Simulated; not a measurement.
**BSiH (singlet): wave-function methods side by side at distance Si1–B2 = 2.857 Å, 6-31G**

How much of the correlation energy of BSiH (singlet) does each wave-function method recover here?

Program: an electronic-structure code, Gaussian basis. Level of theory: 6-31G, core rule «outside noble gas», up to 6 orbitals frozen. These are calculated values, not measurements.

The runs, in order: UHF; CCSD(T) on RHF; CCSD(T) on UHF; BCCD(T) on RHF; CISD; CCSDT(Q) on RHF; CCSDT(Q) on UHF; CISDTQ; CCSDTQ on RHF; CCSDTQ on UHF; CASSCF and MRCISD+Q, 2 electrons in 2 orbitals; CASSCF and NEVPT2, 2 electrons in 2 orbitals; CASSCF and MRCISD+Q, 8 electrons in 9 orbitals; CASSCF and NEVPT2, 8 electrons in 9 orbitals; Full CI.

24 further runs of the same task are left out: 3 for a known fault of the program, 15 that didn't finish, 6 set aside as unsound or not needed.

## Step 1: The system

The geometry derives from a PBE0/def2-TZVP stationary point (not a proven minimum). One bond is set to the value named and the two fragments are kept rigid.

3 atoms, charge 0, spin multiplicity 1.

Atoms are counted from 1 here; the program's logs count them from 0.

Bond lengths: Si1–H3 1.516 Å.

In the tables R marks a restricted determinant and U an unrestricted one; 'valence' is the active space of 8 electrons in 9 orbitals; 'pair' is the active space of 2 electrons in 2 orbitals; energies count from the table's Hartree-Fock row.

## Step 2: UHF

The input, in.yaml:

```yaml
crystal:
  periodic: [false, false, false]
  atoms:
    - {symbol: Si, position_ang: [0.000000, 0.000000, -0.447045]}
    - {symbol: B, position_ang: [0.000000, 0.000000, 2.409955]}
    - {symbol: H, position_ang: [0.000000, 0.000000, -1.962910]}
basis:
  gaussian: {orbitals: 6-31G}
magnetization: {spin_polarized: true, initial_magnetization: 0}
hamiltonian: {xc: hf}
output: {orbitals: {seedname: orbitals}}
```

On the command line:

```sh
$ dft run in.yaml --threads 1 --pin off --events-out ev --progress --plain --max-ram 2393MiB
```

Standard output:

```text
Functional definition: HF
  name "HF"
  cite "Fock, Z. Phys. 61, 126 (1930) doi:10.1007/BF01340294"
  parent pbe
  exchange = exact_x
  correlation = 0
298 factors; integrals over basis functions are off by at most 2.0e-4 eV
mean field evaluation 1: about -8538.8269 eV, gradient 8.6e0 eV
mean field evaluation 2: about -8538.8486 eV, gradient 8.6e0 eV
mean field evaluation 4: about -8540.3403 eV, gradient 9.6e-1 eV
mean field evaluation 8: about -8540.3641 eV, gradient 1.1e-2 eV
mean field evaluation 16: about -8540.4213 eV, gradient 5.3e-1 eV
mean field evaluation 32: about -8541.9354 eV, gradient 1.6e-2 eV
mean field evaluation 64: about -8541.7818 eV, gradient 7.3e-1 eV
mean field evaluation 96: about -8540.0999 eV, gradient 8.2e0 eV
mean field evaluation 128: about -8538.0255 eV, gradient 9.5e0 eV
mean field evaluation 160: about -8541.4606 eV, gradient 2.7e0 eV
mean field evaluation 192: about -8538.1386 eV, gradient 6.9e0 eV
mean field evaluation 224: about -8541.8474 eV, gradient 1.5e-1 eV
mean field evaluation 256: about -8540.6221 eV, gradient 5.9e0 eV
mean field evaluation 288: about -8540.3605 eV, gradient 2.6e-1 eV
mean field evaluation 320: about -8540.3600 eV, gradient 3.2e-1 eV
mean field evaluation 352: about -8538.5786 eV, gradient 6.2e0 eV
mean field -8541.93539368 eV, -313.9103357860 hartree, gradient 6.0e-7 eV, S^2 1.009237; 15 other end points of the search recorded, 0 dependent functions left out
reference -8541.93539368 eV, -313.9103357860 hartree; 10, 10 occupied and 14, 14 virtual orbitals, 298 factors
Total energy: -8541.93539368 eV, -313.9103357860 hartree
```

Wall time 0.66 s (1 thread of Arm Neoverse V1, shared host).

From the report: ⟨S²⟩ of the determinant 1.009 (pure singlet: 0.00). The determinant is far from a pure spin state, so its energy mixes those of several spin states (harmless only where they are near-degenerate, as at dissociation).

The unrestricted solution breaks the spin symmetry, so the restricted determinant is unstable here.

## Step 3: CCSD(T) on RHF

Edit in.yaml of step 2 so:

```diff
@@ -8,4 +8,3 @@
   gaussian: {orbitals: 6-31G}
-magnetization: {spin_polarized: true, initial_magnetization: 0}
-hamiltonian: {xc: hf}
-output: {orbitals: {seedname: orbitals}}
+magnetization: {spin_polarized: false}
+correlation: {method: ccsd_t, electrons: outside_noble_gas}
```

Same command.

Standard output, shortened:

```text
Functional definition: HF
  name "HF"
  cite "Fock, Z. Phys. 61, 126 (1930) doi:10.1007/BF01340294"
  parent pbe
[...]
298 factors; integrals over basis functions are off by at most 2.0e-4 eV
[...]
mean field -8540.36413431 eV, -313.8525930692 hartree, gradient 1.9e-6 eV, S^2 0.000000; 6 other end points of the search recorded, 0 dependent functions left out; unrestricted orbitals would lower it
[...]
determinant -8540.36413431 eV, -313.8525930692 hartree, with singles and doubles -8544.28639400 eV, -313.9967334542 hartree
determinant -8532.78381572 eV, -313.5740214991 hartree, with singles and doubles -8538.60431126 eV, -313.7879207649 hartree
unrestricted determinant -8541.93539368 eV, -313.9103357859 hartree, S^2 1.0092
6 core orbitals not correlated: weight in the atoms' cores, before any rotation towards them, 1.000 or more for the frozen orbitals, at most 0.000 for the correlated occupied ones
reference -8540.36413431 eV, -313.8525930692 hartree; 4, 4 occupied and 14, 14 virtual orbitals, 298 factors
second order -2.70984196 eV of doubles, -0.00000000 eV of singles
cycle   1  -3.12317072 eV  change   -5.4e-1 eV  update   1.8e-1
[...]
cycle  18  -3.91312047 eV  change    9.0e-7 eV  update   4.9e-6
perturbative correction -0.38551067 eV, -0.0141672558 hartree
WARN: these amplitudes may be one of several solutions (largest doubles amplitude 0.44, level shift 0.61 eV)
Total energy: -8544.66276545 eV, -314.0105648498 hartree
```

It took 0.99 s on 1 thread of Arm Neoverse V1, shared host.

From the report: correlation -4.2986 eV; T1 0.089; largest double amplitude 0.44. The report flags that the cluster equations may have other roots.

## Step 4: CCSD(T) on UHF

Edit in.yaml of step 3 so:

```diff
@@ -8,3 +8,3 @@
   gaussian: {orbitals: 6-31G}
-magnetization: {spin_polarized: false}
+magnetization: {spin_polarized: true, initial_magnetization: 0}
 correlation: {method: ccsd_t, electrons: outside_noble_gas}
```

Launched as before.

Standard output, shortened:

```text
Functional definition: HF
  name "HF"
  cite "Fock, Z. Phys. 61, 126 (1930) doi:10.1007/BF01340294"
  parent pbe
[...]
298 factors; integrals over basis functions are off by at most 2.0e-4 eV
[...]
mean field -8541.93539368 eV, -313.9103357860 hartree, gradient 3.1e-6 eV, S^2 1.009237; 33 other end points of the search recorded, 0 dependent functions left out
determinant -8541.93539368 eV, -313.9103357860 hartree, with singles and doubles -8544.55524580 eV, -314.0066135754 hartree
determinant -8541.84844836 eV, -313.9071406045 hartree, with singles and doubles -8544.37744871 eV, -314.0000796530 hartree
determinant -8541.15963880 eV, -313.8818273200 hartree, with singles and doubles -8543.68223676 eV, -313.9745310849 hartree
determinant -8541.05757250 eV, -313.8780764527 hartree, with singles and doubles -8544.47372149 eV, -314.0036176124 hartree
[...]
determinant -8541.84844836 eV, -313.9071406045 hartree, with singles and doubles -8544.45232831 eV, -314.0028314274 hartree
determinant -8541.05757250 eV, -313.8780764527 hartree, with singles and doubles -8544.50085122 eV, -314.0046146117 hartree
determinant -8540.36413431 eV, -313.8525930692 hartree, with singles and doubles -8544.27725461 eV, -313.9963975876 hartree
6 core orbitals not correlated: weight in the atoms' cores, before any rotation towards them, 1.000 or more for the frozen orbitals, at most 0.000 for the correlated occupied ones
reference -8541.93539368 eV, -313.9103357860 hartree; 4, 4 occupied and 14, 14 virtual orbitals, 298 factors
second order -1.56154030 eV of doubles, -0.00000000 eV of singles
cycle   1  -2.66171803 eV  change   -5.8e-7 eV  update   5.4e-6
perturbative correction -0.12218934 eV, -0.0044903756 hartree
WARN: the results are in doubt because among natural orbitals full CI differs from the method by +0.082 eV
Total energy: -8544.71930105 eV, -314.0126424949 hartree
In doubt: among natural orbitals full CI differs from the method by +0.082 eV
```

Wall time 3.5 s (1 thread of Arm Neoverse V1, shared host).

From the report: ⟨S²⟩ of the determinant 1.009 (pure singlet: 0.00); correlation -2.7839 eV; T1 0.092; largest double amplitude 0.22. The determinant is far from a pure spin state, so its energy mixes those of several spin states (harmless only where they are near-degenerate, as at dissociation). Mind the lines of doubt at the end of the log.

## Step 5: BCCD(T) on RHF

Edit in.yaml of step 4 so:

```diff
@@ -8,3 +8,3 @@
   gaussian: {orbitals: 6-31G}
-magnetization: {spin_polarized: true, initial_magnetization: 0}
-correlation: {method: ccsd_t, electrons: outside_noble_gas}
+magnetization: {spin_polarized: false}
+correlation: {method: bccd_t, electrons: outside_noble_gas}
```

The command is unchanged.

Standard output, shortened:

```text
Functional definition: HF
  name "HF"
  cite "Fock, Z. Phys. 61, 126 (1930) doi:10.1007/BF01340294"
  parent pbe
[...]
298 factors; integrals over basis functions are off by at most 2.0e-4 eV
[...]
mean field -8540.36413431 eV, -313.8525930692 hartree, gradient 1.9e-6 eV, S^2 0.000000; 6 other end points of the search recorded, 0 dependent functions left out; unrestricted orbitals would lower it
[...]
determinant -8540.36413431 eV, -313.8525930692 hartree, with singles and doubles -8544.28639400 eV, -313.9967334542 hartree
determinant -8532.78381572 eV, -313.5740214991 hartree, with singles and doubles -8538.60431126 eV, -313.7879207649 hartree
unrestricted determinant -8541.93539368 eV, -313.9103357859 hartree, S^2 1.0092
6 core orbitals not correlated: weight in the atoms' cores, before any rotation towards them, 1.000 or more for the frozen orbitals, at most 0.000 for the correlated occupied ones
reference -8540.36413431 eV, -313.8525930692 hartree; 4, 4 occupied and 14, 14 virtual orbitals, 298 factors
second order -2.70984196 eV of doubles, -0.00000000 eV of singles
cycle   1  -3.10338489 eV  change   -5.2e-1 eV  update   1.8e-1
[...]
cycle  18  -3.96669247 eV  change    8.7e-7 eV  update   5.3e-6
perturbative correction -0.22618752 eV, -0.0083122382 hartree
WARN: these amplitudes may be one of several solutions (largest doubles amplitude 0.45, level shift 0.61 eV)
Total energy: -8544.55701431 eV, -314.0066785672 hartree
```

It took 1.1 s on 1 thread of Arm Neoverse V1, shared host.

From the report: correlation -4.1929 eV; largest double amplitude 0.45. The report flags that the cluster equations may have other roots.

## Step 6: CISD

Edit in.yaml of step 5 so:

```diff
@@ -8,3 +8,2 @@
   gaussian: {orbitals: 6-31G}
-magnetization: {spin_polarized: false}
-correlation: {method: bccd_t, electrons: outside_noble_gas}
+correlation: {active_space: {ras: {orbitals: [4, 0, 14], electrons: 8, max_holes: 2, max_particles: 2}, fixed_orbitals: true}}
```

Same command.

Standard output:

```text
Functional definition: HF
  name "HF"
  cite "Fock, Z. Phys. 61, 126 (1930) doi:10.1007/BF01340294"
  parent pbe
  exchange = exact_x
  correlation = 0
298 factors; integrals over basis functions are off by at most 2.0e-4 eV
mean field evaluation 1: about -8538.8420 eV, gradient 1.2e1 eV
mean field evaluation 2: about -8538.8429 eV, gradient 1.2e1 eV
mean field evaluation 4: about -8540.3417 eV, gradient 1.3e0 eV
mean field evaluation 8: about -8540.3641 eV, gradient 7.3e-3 eV
mean field evaluation 16: about -8528.1772 eV, gradient 1.9e1 eV
mean field evaluation 32: about -8530.4860 eV, gradient 1.4e1 eV
mean field evaluation 64: about -8532.7838 eV, gradient 1.1e-6 eV
mean field evaluation 96: about -8540.1350 eV, gradient 5.5e0 eV
mean field -8540.36413431 eV, -313.8525930692 hartree, gradient 1.9e-6 eV, S^2 0.000000; 6 other end points of the search recorded, 0 dependent functions left out
reference -8540.36413431 eV, -313.8525930692 hartree; 10, 10 occupied and 14, 14 virtual orbitals, 298 factors
state -8543.82593156 eV, -313.9798117716 hartree
Total energy: -8543.82593156 eV, -313.9798117716 hartree
```

Run time: 0.48 s. Hardware: 1 thread of Arm Neoverse V1, shared host.

From the report: 1,347 determinants.

## Step 7: CCSDT(Q) on RHF

Edit in.yaml of step 6 so:

```diff
@@ -8,2 +8,3 @@
   gaussian: {orbitals: 6-31G}
-correlation: {active_space: {ras: {orbitals: [4, 0, 14], electrons: 8, max_holes: 2, max_particles: 2}, fixed_orbitals: true}}
+magnetization: {spin_polarized: false}
+correlation: {method: ccsdt_q, electrons: outside_noble_gas}
```

The command is unchanged.

Standard output, shortened:

```text
Functional definition: HF
  name "HF"
  cite "Fock, Z. Phys. 61, 126 (1930) doi:10.1007/BF01340294"
  parent pbe
[...]
497 factors; integrals over basis functions are off by at most 9.7e-8 eV
[...]
mean field -8540.36414765 eV, -313.8525935594 hartree, gradient 1.9e-6 eV, S^2 0.000000; 6 other end points of the search recorded, 0 dependent functions left out; unrestricted orbitals would lower it
[...]
determinant -8540.36414765 eV, -313.8525935594 hartree, with singles and doubles -8544.28640078 eV, -313.9967337034 hartree
determinant -8532.78387245 eV, -313.5740235841 hartree, with singles and doubles -8538.60433069 eV, -313.7879214791 hartree
unrestricted determinant -8541.93543374 eV, -313.9103372582 hartree, S^2 1.0092
6 core orbitals not correlated: weight in the atoms' cores, before any rotation towards them, 1.000 or more for the frozen orbitals, at most 0.000 for the correlated occupied ones
reference -8540.36414765 eV, -313.8525935594 hartree; 4, 4 occupied and 14, 14 virtual orbitals, 497 factors
second order -2.70987450 eV of doubles, -0.00000000 eV of singles
cycle   1  -3.12316711 eV  change   -5.4e-1 eV  update   2.0e-1
[...]
cycle  37  -4.22591993 eV  change    1.5e-7 eV  update   4.7e-7
perturbative correction -0.06345937 eV, -0.0023320888 hartree
WARN: these amplitudes may be one of several solutions (largest doubles amplitude 0.48, level shift 0.61 eV)
Total energy: -8544.65352695 eV, -314.0102253411 hartree
```

It took 1.8 s on 1 thread of Arm Neoverse V1, shared host.

From the report: correlation -4.2894 eV; T1 0.084; largest double amplitude 0.48. The report flags that the cluster equations may have other roots.

## Step 8: CCSDT(Q) on UHF

Edit in.yaml of step 7 so:

```diff
@@ -8,3 +8,3 @@
   gaussian: {orbitals: 6-31G}
-magnetization: {spin_polarized: false}
+magnetization: {spin_polarized: true, initial_magnetization: 0}
 correlation: {method: ccsdt_q, electrons: outside_noble_gas}
```

Same command.

Standard output, shortened:

```text
Functional definition: HF
  name "HF"
  cite "Fock, Z. Phys. 61, 126 (1930) doi:10.1007/BF01340294"
  parent pbe
[...]
497 factors; integrals over basis functions are off by at most 9.7e-8 eV
[...]
mean field -8541.93543375 eV, -313.9103372583 hartree, gradient 2.7e-6 eV, S^2 1.009238; 33 other end points of the search recorded, 0 dependent functions left out
determinant -8541.93543375 eV, -313.9103372583 hartree, with singles and doubles -8544.55529054 eV, -314.0066152197 hartree
determinant -8541.84848891 eV, -313.9071420945 hartree, with singles and doubles -8544.37748181 eV, -314.0000808693 hartree
determinant -8541.15968206 eV, -313.8818289098 hartree, with singles and doubles -8543.68228337 eV, -313.9745327981 hartree
determinant -8541.05761322 eV, -313.8780779490 hartree, with singles and doubles -8544.47376095 eV, -314.0036190625 hartree
[...]
determinant -8541.05761322 eV, -313.8780779490 hartree, with singles and doubles -8544.50089046 eV, -314.0046160535 hartree
determinant -8540.36414765 eV, -313.8525935594 hartree, with singles and doubles -8544.27725984 eV, -313.9963977801 hartree
6 core orbitals not correlated: weight in the atoms' cores, before any rotation towards them, 1.000 or more for the frozen orbitals, at most 0.000 for the correlated occupied ones
reference -8541.93543375 eV, -313.9103372583 hartree; 4, 4 occupied and 14, 14 virtual orbitals, 497 factors
second order -1.56156081 eV of doubles, -0.00000000 eV of singles
cycle   1  -2.09333139 eV  change   -5.3e-1 eV  update   8.8e-2
[...]
cycle  56  -3.10370975 eV  change    5.9e-7 eV  update   3.0e-7
perturbative correction -0.15412088 eV, -0.0056638380 hartree
WARN: the results are in doubt because among natural orbitals full CI differs from the method by +0.436 eV
Total energy: -8545.19326438 eV, -314.0300603258 hartree
In doubt: among natural orbitals full CI differs from the method by +0.436 eV
```

It took 7 s on 1 thread of Arm Neoverse V1, shared host.

From the report: ⟨S²⟩ of the determinant 1.009 (pure singlet: 0.00); correlation -3.2578 eV; T1 0.204; largest double amplitude 1.02. The determinant is far from a pure spin state, so its energy mixes those of several spin states (harmless only where they are near-degenerate, as at dissociation). The program marks this result as in doubt; its last lines say why.

## Step 9: CISDTQ

Edit in.yaml of step 8 so:

```diff
@@ -8,3 +8,2 @@
   gaussian: {orbitals: 6-31G}
-magnetization: {spin_polarized: true, initial_magnetization: 0}
-correlation: {method: ccsdt_q, electrons: outside_noble_gas}
+correlation: {active_space: {ras: {orbitals: [4, 0, 14], electrons: 8, max_holes: 4, max_particles: 4}, fixed_orbitals: true}}
```

Launched as before.

Standard output:

```text
Functional definition: HF
  name "HF"
  cite "Fock, Z. Phys. 61, 126 (1930) doi:10.1007/BF01340294"
  parent pbe
  exchange = exact_x
  correlation = 0
298 factors; integrals over basis functions are off by at most 2.0e-4 eV
mean field evaluation 1: about -8538.8420 eV, gradient 1.2e1 eV
mean field evaluation 2: about -8538.8429 eV, gradient 1.2e1 eV
mean field evaluation 4: about -8540.3417 eV, gradient 1.3e0 eV
mean field evaluation 8: about -8540.3641 eV, gradient 7.3e-3 eV
mean field evaluation 16: about -8528.1772 eV, gradient 1.9e1 eV
mean field evaluation 32: about -8530.4860 eV, gradient 1.4e1 eV
mean field evaluation 64: about -8532.7838 eV, gradient 1.1e-6 eV
mean field evaluation 96: about -8540.1350 eV, gradient 5.5e0 eV
mean field -8540.36413431 eV, -313.8525930692 hartree, gradient 1.9e-6 eV, S^2 0.000000; 6 other end points of the search recorded, 0 dependent functions left out
reference -8540.36413431 eV, -313.8525930692 hartree; 10, 10 occupied and 14, 14 virtual orbitals, 298 factors
state -8544.58824189 eV, -314.0078261595 hartree
Total energy: -8544.58824189 eV, -314.0078261595 hartree
```

Run time: 2.4 s. Hardware: 1 thread of Arm Neoverse V1, shared host.

From the report: 134,273 determinants.

## Step 10: CCSDTQ on RHF

Edit in.yaml of step 9 so:

```diff
@@ -8,2 +8,3 @@
   gaussian: {orbitals: 6-31G}
-correlation: {active_space: {ras: {orbitals: [4, 0, 14], electrons: 8, max_holes: 4, max_particles: 4}, fixed_orbitals: true}}
+magnetization: {spin_polarized: false}
+correlation: {method: ccsdtq, electrons: outside_noble_gas}
```

The command is unchanged.

Standard output, shortened:

```text
Functional definition: HF
  name "HF"
  cite "Fock, Z. Phys. 61, 126 (1930) doi:10.1007/BF01340294"
  parent pbe
[...]
497 factors; integrals over basis functions are off by at most 9.7e-8 eV
[...]
mean field -8540.36414765 eV, -313.8525935594 hartree, gradient 1.9e-6 eV, S^2 0.000000; 6 other end points of the search recorded, 0 dependent functions left out; unrestricted orbitals would lower it
[...]
determinant -8540.36414765 eV, -313.8525935594 hartree, with singles and doubles -8544.28640078 eV, -313.9967337034 hartree
determinant -8532.78387245 eV, -313.5740235841 hartree, with singles and doubles -8538.60433069 eV, -313.7879214791 hartree
unrestricted determinant -8541.93543374 eV, -313.9103372582 hartree, S^2 1.0092
6 core orbitals not correlated: weight in the atoms' cores, before any rotation towards them, 1.000 or more for the frozen orbitals, at most 0.000 for the correlated occupied ones
reference -8540.36414765 eV, -313.8525935594 hartree; 4, 4 occupied and 14, 14 virtual orbitals, 497 factors
second order -2.70987450 eV of doubles, -0.00000000 eV of singles
cycle   1  -3.12316630 eV  change   -5.4e-1 eV  update   2.0e-1
[...]
cycle  50  -4.30281422 eV  change   -3.8e-7 eV  update   2.7e-7
WARN: these amplitudes may be one of several solutions (largest doubles amplitude 0.81, level shift 0.61 eV)
Total energy: -8544.66696187 eV, -314.0107190656 hartree
```

Wall time 13 s (1 thread of Arm Neoverse V1, shared host).

From the report: correlation -4.3028 eV; T1 0.077; largest double amplitude 0.81. The report flags that the cluster equations may have other roots.

(Continued in part 2 of 2.)
